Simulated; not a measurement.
Problem. Ir (fcc (Cu type), Fm-3m) is relaxed with PBEsol (plane waves, PAW). What lattice parameters of the conventional cell result?

Solution. a = 3.830 Å.

Measured, for comparison: a (Å) 3.831 [static lattice; 0 K; as given in Daniel Mejia-Rodriguez, S. B. Trickey, Physical review. B. (2018), arXiv:1807.09216] against 3.830. The calculation is for a static lattice.

The cell was relaxed with PBEsol under the symmetry of its start. No spin polarisation was allowed. Spin–orbit coupling is left out wherever it is not named.

Potentials: the later of the program's two PAW sets.
